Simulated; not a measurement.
In DFT-PBE with PAW potentials, ScCuO2 in the trigonal phase (R-3m; Sc on 3b, Cu on 3a, O on 6c) relaxes to a = 3.244 Å, c = 17.145 Å. Sc has 6 nearest neighbours from 2.13 Å (octahedral); Cu has 2 nearest neighbours from 1.84 Å (linear). Its formation energy from the elements is -2.35 eV/atom, with no fitted shifts.

The Kohn–Sham gap is 2.24 eV (direct). The valence maximum lies at L and the conduction minimum at L (3 equivalent valleys). Electrons at the band edge weigh 0.36, 1.0, 2.1 mₑ (principal values).

An equation-of-state fit gives a bulk modulus of 129 GPa.

Measured, for comparison: gap (eV) 3.93 [optical gap; temperature not stated; as given in Xiaoming Wang, Weiwei Meng, Yanfa Yan, Journal of Applied Physics (2017), arXiv:1706.03877] against 2.24. The calculation is for a static lattice.

The workflow started from a Materials Project entry (that database holds measured and hypothetical structures alike); the Crystallography Open Database files this formula in space group No. 166, but the cells were not matched. Whether it is the stable phase at ambient conditions was not checked. The PBE relaxation kept the symmetry of its start; its stability against distortions is not shown here. No spin polarisation was allowed. No Hubbard U is applied. The references are the lowest solids computed at this level, not always the standard phases (solids in place of the gases).

Potentials: the later of the program's two PAW sets.
